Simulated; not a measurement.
Chalcopyrite AgAlSe2, treated with rVV10 (plane waves, PAW).

Numerical settings: plane-wave cutoff 520 eV, 8×8×8 k mesh, Fermi–Dirac smearing 0.01 eV, no spin polarisation, scalar-relativistic PAW data made under PBE.

Computed at the level's own relaxed cell.

Q: What does this level give for the bulk modulus, equilibrium lattice constant a, c axis length and band gap?

A: 
* **bulk modulus**: 54.3 GPa
* **equilibrium lattice constant a**: 6.065 Å
* **c axis length**: 11.083 Å
* **band gap**: 0.90 eV

Measured, for comparison: band gap 2.55 eV (temperature not stated, not corrected to a static lattice, direct or pseudo-direct at Γ; as tabulated in Ghosh et al. (2024), arXiv:2401.16805).

Note: the volume lies 7 % above that of the published cell; the bulk modulus comes from volumes at which shape and atoms were relaxed.

Spin–orbit coupling is not included.

Static lattice: no zero-point or thermal effects.

The program is a code for electronic structure.
